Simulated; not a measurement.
Bi2Se3:
```cif
data_Bi2Se3
_chemical_formula_sum 'Bi2 Se3'
_space_group_name_H-M_alt 'P 1'
_space_group_IT_number 1
_cell_length_a 9.60909
_cell_length_b 9.60909
_cell_length_c 9.60909
_cell_angle_alpha 24.658
_cell_angle_beta 24.658
_cell_angle_gamma 24.658
loop_
_space_group_symop_operation_xyz
  'x, y, z'
loop_
_atom_site_label
_atom_site_type_symbol
_atom_site_fract_x
_atom_site_fract_y
_atom_site_fract_z
_atom_site_occupancy
Bi1 Bi 0.40126 0.40126 0.40126 1
Bi2 Bi 0.59874 0.59874 0.59874 1
Se1 Se 0.00000 0.00000 0.00000 1
Se2 Se 0.20943 0.20943 0.20943 1
Se3 Se 0.79057 0.79057 0.79057 1
```

Relaxed with LDA.

### Question
Which orbitals make up the states near the Fermi level in plane-wave PAW LDA?

### Answer
Within 0.5 eV of the Fermi level: Se 4p 68 %, Bi 6p 17 %, Bi 6s 8 %. Projections are on Löwdin-orthogonalised atomic valence shells; empty p or d shells of many metals are not among them.

### Question
Tabulate the density of states.

### Answer
States/eV per cell of 5 atoms, in 0.25 eV bins, energy from the Fermi level.

| E (eV) | total | Se 4p | Bi 6p | Se 4s |
|---|---|---|---|---|
| -7.85 | 0.00 | 0.00 | 0.00 | 0.00 |
| -7.60 | 0.00 | 0.00 | 0.00 | 0.00 |
| -7.35 | 0.00 | 0.00 | 0.00 | 0.00 |
| -7.10 | 0.00 | 0.00 | 0.00 | 0.00 |
| -6.85 | 0.00 | 0.00 | 0.00 | 0.00 |
| -6.60 | 0.00 | 0.00 | 0.00 | 0.00 |
| -6.35 | 0.00 | 0.00 | 0.00 | 0.00 |
| -6.10 | 0.00 | 0.00 | 0.00 | 0.00 |
| -5.85 | 0.20 | 0.11 | 0.09 | 0.00 |
| -5.60 | 1.12 | 0.62 | 0.47 | 0.02 |
| -5.35 | 1.94 | 1.08 | 0.81 | 0.03 |
| -5.10 | 1.65 | 0.93 | 0.67 | 0.03 |
| -4.85 | 1.77 | 1.04 | 0.69 | 0.02 |
| -4.60 | 2.77 | 1.69 | 1.00 | 0.04 |
| -4.35 | 3.23 | 2.00 | 1.12 | 0.06 |
| -4.10 | 3.91 | 2.48 | 1.30 | 0.08 |
| -3.85 | 3.94 | 2.52 | 1.27 | 0.09 |
| -3.60 | 4.69 | 3.00 | 1.49 | 0.12 |
| -3.35 | 3.99 | 2.62 | 1.19 | 0.09 |
| -3.10 | 4.53 | 3.03 | 1.30 | 0.09 |
| -2.85 | 4.21 | 2.82 | 1.19 | 0.09 |
| -2.60 | 3.65 | 2.46 | 1.00 | 0.09 |
| -2.35 | 3.76 | 2.72 | 0.84 | 0.08 |
| -2.10 | 3.41 | 2.65 | 0.59 | 0.06 |
| -1.85 | 3.90 | 3.19 | 0.50 | 0.06 |
| -1.60 | 3.91 | 3.32 | 0.37 | 0.05 |
| -1.35 | 4.26 | 3.65 | 0.32 | 0.05 |
| -1.10 | 3.60 | 2.98 | 0.28 | 0.05 |
| -0.85 | 4.41 | 3.62 | 0.29 | 0.05 |
| -0.60 | 2.63 | 2.12 | 0.18 | 0.03 |
| -0.35 | 0.51 | 0.38 | 0.06 | 0.01 |
| -0.10 | 0.01 | 0.00 | 0.00 | 0.00 |
| 0.15 | 0.01 | 0.00 | 0.01 | 0.00 |
| 0.40 | 0.10 | 0.02 | 0.06 | 0.01 |
| 0.65 | 0.45 | 0.10 | 0.28 | 0.05 |
| 0.90 | 1.29 | 0.32 | 0.79 | 0.12 |
| 1.15 | 2.76 | 0.79 | 1.65 | 0.19 |
| 1.40 | 3.70 | 1.10 | 2.23 | 0.20 |
| 1.65 | 3.38 | 1.04 | 2.06 | 0.13 |
| 1.90 | 4.27 | 1.43 | 2.50 | 0.11 |
| 2.15 | 3.63 | 1.29 | 2.04 | 0.08 |
| 2.40 | 3.30 | 1.20 | 1.84 | 0.06 |
| 2.65 | 3.02 | 1.10 | 1.70 | 0.04 |
| 2.90 | 3.71 | 1.34 | 2.00 | 0.05 |
| 3.15 | 3.05 | 1.12 | 1.68 | 0.04 |
| 3.40 | 3.02 | 1.12 | 1.64 | 0.03 |
| 3.65 | 3.94 | 1.46 | 1.92 | 0.03 |
| 3.90 | 3.35 | 1.07 | 1.27 | 0.02 |
| 4.15 | 3.35 | 1.00 | 1.16 | 0.02 |
| 4.40 | 2.69 | 0.75 | 0.83 | 0.01 |
| 4.65 | 2.42 | 0.58 | 0.62 | 0.01 |

Space group R-3m. The LDA relaxation kept the symmetry of its start. A crystal of weakly bound layers computed without a dispersion correction: the cell and the soft elastic constants depend strongly on that. The measured gap is 0.30 eV (temperature not stated; as given in Sudong Park, Byungki Ryu, Journal of the Korean Physical Society (2016), arXiv:1610.06451), which this level misses. Spin–orbit coupling is left out wherever it is not named.

Potentials: the later of the program's two PAW sets.
